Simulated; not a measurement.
## Computed properties of SnO2

SnO2:
```cif
data_O4Sn2
_chemical_formula_sum 'Sn2 O4'
_space_group_name_H-M_alt 'P 1'
_space_group_IT_number 1
_cell_length_a 4.75527
_cell_length_b 4.75527
_cell_length_c 3.18845
_cell_angle_alpha 90.000
_cell_angle_beta 90.000
_cell_angle_gamma 90.000
loop_
_space_group_symop_operation_xyz
  'x, y, z'
loop_
_atom_site_label
_atom_site_type_symbol
_atom_site_fract_x
_atom_site_fract_y
_atom_site_fract_z
_atom_site_occupancy
Sn1 Sn 0.00000 0.00000 0.00000 1
Sn2 Sn 0.50000 0.50000 0.50000 1
O1 O 0.30612 0.30612 0.00000 1
O2 O 0.80612 0.19388 0.50000 1
O3 O 0.19388 0.80612 0.50000 1
O4 O 0.69388 0.69388 0.00000 1
```

Space group P4_2/mnm (No. 136), rutile; conventional cell a = b = 4.755 Å, c = 3.188 Å, α = β = γ = 90.00°.

Method: the unnamed program at the HSE06 level (PAW). Structure relaxed to zero pressure with the same functional. Other levels are named where they apply.

**Cell and energy**

- Volume per atom = 12.02 Å³
- Density = 6.94 g/cm³

**Electronic structure**

- Band gap: 2.93 eV (direct)
- Valence-band maximum: at Γ
- Conduction-band minimum: at Γ
- Gap with spin–orbit coupling: 2.93 eV (at the special points and the edges found without it)

**Mechanics**

- Bulk modulus (Birch–Murnaghan fit): 203 GPa
- Pressure derivative B′: 5.3

**Charges**

Bader charges: Sn +2.63, O -1.32 e

Measured values beside these (the calculation is for a static lattice, so differences also hold thermal and zero-point effects unless the basis says static lattice):

| quantity | measured | HSE06 | basis and source |
|---|---|---|---|
| a (Å) | 4.737 | 4.755 | room temperature; as given in Zenji Hiroi, Progress in Solid State Chemistry (2015), arXiv:1503.02262 |
| c (Å) | 3.186 | 3.188 | room temperature; as given in Zenji Hiroi, Progress in Solid State Chemistry (2015), arXiv:1503.02262 |

The cell was relaxed with HSE06 under the symmetry of its start. The hybrid was solved on a coarse mesh, the path and, where they were found, the r²SCAN edge points; its band edges are the extreme levels among these. Spin–orbit coupling is left out wherever it is not named.

Potentials: the later of the program's two PAW sets.
